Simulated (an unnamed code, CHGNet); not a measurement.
## How well does each level of theory give the formation enthalpy of zinc-blende GaSb?

Reference value: -0.22 eV/atom (measured, 298 K, not corrected to a static lattice; as tabulated in Zhang et al. (2018), doi:10.1038/s41524-018-0065-z).

```json
[
 {"level (code)": "CHGNet 0.3.0 (CHGNet)", "value (eV/atom)": "-0.207", "difference (eV/atom)": "+0.013"},
 {"level (code)": "LDA (unnamed code)", "value (eV/atom)": "-0.126", "difference (eV/atom)": "+0.094"},
 {"level (code)": "PBE (unnamed code)", "value (eV/atom)": "-0.165", "difference (eV/atom)": "+0.055"},
 {"level (code)": "PBEsol (unnamed code)", "value (eV/atom)": "-0.123", "difference (eV/atom)": "+0.097"},
 {"level (code)": "PBE-D3(BJ) (unnamed code)", "value (eV/atom)": "-0.110", "difference (eV/atom)": "+0.110"},
 {"level (code)": "PBE-D4 (unnamed code)", "value (eV/atom)": "-0.095", "difference (eV/atom)": "+0.125"},
 {"level (code)": "rVV10 (unnamed code)", "value (eV/atom)": "-0.145", "difference (eV/atom)": "+0.075"},
 {"level (code)": "r²SCAN (unnamed code)", "value (eV/atom)": "-0.236", "difference (eV/atom)": "-0.016"},
 {"level (code)": "r²SCAN-D4 (unnamed code)", "value (eV/atom)": "-0.216", "difference (eV/atom)": "+0.004"},
 {"level (code)": "r²SCAN+rVV10 (unnamed code)", "value (eV/atom)": "-0.207", "difference (eV/atom)": "+0.013"},
 {"level (code)": "HSE06 (unnamed code)", "value (eV/atom)": "-0.248", "difference (eV/atom)": "-0.028"},
 {"level (code)": "PBE0 (unnamed code)", "value (eV/atom)": "-0.266", "difference (eV/atom)": "-0.046"}
]
```

Nearest, and too close to rank with a margin of 0.030 eV/atom (twice that across the reference) picked here for doubts on the reference and the settings, and for temperature and zero-point motion: r²SCAN-D4 (+0.004 eV/atom), CHGNet 0.3.0 (+0.013 eV/atom), r²SCAN+rVV10 (+0.013 eV/atom), r²SCAN (-0.016 eV/atom), HSE06 (-0.028 eV/atom), PBE0 (-0.046 eV/atom). PBE-D4 (+0.125 eV/atom) lies farthest from it. Within 0.05 eV/atom: CHGNet 0.3.0, r²SCAN, r²SCAN-D4, r²SCAN+rVV10, HSE06, PBE0. The lowest first-principles rung that does so: DFT without exact exchange (r²SCAN, r²SCAN-D4, r²SCAN+rVV10).

The measured value isn't corrected to a static lattice, so vibrations enter the comparison.  Density-functional levels without +SOC have no spin–orbit coupling, which shifts binding energies of heavy elements. CHGNet 0.3.0: the energies of CHGNet 0.3.0 hold corrections fitted to measured formation enthalpies. HSE06: hybrids on metals are sensitive to the k mesh and can open a false gap. Each level is taken at its own relaxed cell, except r²SCAN-D4, which is taken at the GaSb cell of r²SCAN+rVV10. The unnamed code's density-functional and Hartree–Fock values are scalar-relativistic unless marked +SOC, with PAW data made under PBE.

Machine-learned potentials (CHGNet 0.3.0) are trained on DFT data, which may include these solids.

Differences are worked out from the printed values.

The unnamed code is a quantum-chemistry and plane-wave program.
